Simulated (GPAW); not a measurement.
**CH5N (methylamine) at PBE/dzp (scalar-relativistic datasets)**

Wanted: the charge distribution of CH5N (methylamine). 

The calculation is run with GPAW 26.7.0.

1 further run of the same task is left out (it didn't finish).

**What was measured.**

From NIST CCCBDB, for the gas: dipole moment 1.31 D.

How close the calculation comes is told below.

**1. Starting point**

The species is CH5N (7 atoms), meant as a singlet with charge 0. As SMILES, `CN`. Geometry: relaxed at PBE0-D4/def2-TZVP.

Bond lengths: C1–N2 1.453 Å, C1–H3 1.100 Å, C1–H4 1.092 Å, C1–H5 1.092 Å, N2–H6 1.012 Å, N2–H7 1.012 Å. Angles: C1–N2–H6 110.6°, C1–N2–H7 110.6°, N2–C1–H3 115.4°, N2–C1–H4 109.4°, N2–C1–H5 109.4°, H6–N2–H7 106.7°, H3–C1–H4 107.7°, H3–C1–H5 107.7°, H4–C1–H5 106.9°.

**2. Energy and one-electron properties at PBE/dzp (scalar-relativistic datasets)**

The input, calc.py:

```python
import numpy as np
from ase import Atoms
from ase.units import Bohr, Debye
from gpaw import GPAW

# Structure
positions_bohr = np.array(
              [[ -0.895352,  -0.261538,  -0.531958],
               [  1.514804,   0.738694,   0.322198],
               [ -1.860246,  -1.523875,   0.807858],
               [ -0.618318,  -1.305234,  -2.291293],
               [ -2.174130,   1.302588,  -0.955257],
               [  2.736323,  -0.681435,   0.705813],
               [  1.296919,   1.730611,   1.942449]])
mol = Atoms('CNHHHHH', positions=positions_bohr * Bohr)
mol.center(vacuum=4.5)

# GPAW settings
calculator = GPAW(mode='lcao', h=0.18, xc='PBE', maxiter=150, basis='dzp', txt='-')
mol.calc = calculator

energy = mol.get_potential_energy()
print(f'Energy = {energy:.5f} eV')
forces = mol.get_forces()
print('Forces (eV/Ang)')
for symbol, f in zip(mol.symbols, forces):
    print(f'{symbol:2} {f[0]:9.4f} {f[1]:9.4f} {f[2]:9.4f}')
dipole = mol.get_dipole_moment() / Debye
print(f'Dipole: {np.linalg.norm(dipole):.3f} D')
homo, lumo = calculator.get_homo_lumo()
print(f'HOMO = {homo:.3f} eV')
print(f'LUMO: {lumo:.3f} eV')
print(f'Gap                     {lumo - homo:.3f} eV')
```

Launch:

```bash
python3 calc.py
```

The log of the run:

```text
[...]
Number of symmetries: 1
[...]
  Number of IBZ points: 1
[...]
basis functions: 51
Spin-components: 1 (collinear spins)
Bands:           13
[...]
  Valence electrons: 14.0
[...]
  Grid points: [64 60 64]
  Charge: 0.0  # |e|
[...]
    cutoffs:
[...]
occupation numbers:
  # Zero width
[...]
xc functional:
  name: PBE with 2 nearest neighbor stencil
[...]
|iter     |     time |      energy | eigst |  dens |
[...]
|iter:   1| 00:00:03 |  -36.531772 |      c|       |
[...]
|iter:   9| 00:00:07 |  -34.374924c|      c| -4.64c|
Converged in 9 steps
[...]
Energy contributions relative to reference atoms: (reference = -2571.800431)
Energy contributions:
  Kinetic:          29.597915
  Coulomb:         -32.415248
  Zero:              0.293205
  External:          0.000000
  Xc:              -31.850796
  Entropy:           0.000000
  Spinorbit:         0.000000
  ----------------------------
  Free energy:     -34.374924
  Extrapolated:    -34.374924
dipole moment: (-0.053998, -0.129316, 0.189018)  # |e|*Ang
Fermi level: -1.637
Eigenvalues  # (at kpt = [0.000, 0.000, 0.000])
| band index |      eig [eV] | occ [0-2] |
|------------|---------------|-----------|
|          0 |       -21.645 |     2.000 |
|          1 |       -16.128 |     2.000 |
|          2 |       -11.879 |     2.000 |
|          3 |       -10.608 |     2.000 |
|          4 |        -9.623 |     2.000 |
|          5 |        -8.677 |     2.000 |
|          6 |        -5.021 |     2.000 |
|          7 |         1.748 |     0.000 |
|          8 |         2.857 |     0.000 |
|          9 |         3.305 |     0.000 |
|         10 |         3.988 |     0.000 |
|         11 |         4.558 |     0.000 |
[...]
Gap: 6.770 eV
Transition (v -> c):
[...]
Forces (eV/Ang)
C     0.3294    0.0577    0.2470
N     0.0396    0.5654   -1.0235
H    -0.4096   -0.4619    0.4435
H     0.0740   -0.3881   -0.6368
H    -0.4831    0.5438   -0.1577
H     0.6021   -0.7600    0.2606
H    -0.1299    0.4538    0.8770
Dipole: 1.130 D
HOMO = -5.021 eV
LUMO: 1.748 eV
Gap                     6.770 eV
```

Run time: 7.9 s. Hardware: 1 thread of Arm Neoverse V2, shared host; peak memory 0.59 GiB.

**3. What came out**

At PBE/dzp (scalar-relativistic datasets):

| quantity | value |
| --- | --- |
| energy as printed (from the program's reference atoms) | -34.3749 eV |
| dipole moment | 1.13 D |
| HOMO energy | -5.02 eV |
| LUMO energy | 1.75 eV |
| HOMO–LUMO gap | 6.77 eV |
| largest force on an atom | 1.170 eV/Å |

What this shows: The largest force is 1.17 eV/Å: the shape isn't a stationary point for this species at this level. Experiment gives 1.31 D for the dipole moment (NIST CCCBDB), so the computed value is 0.18 D (14 %) too low.
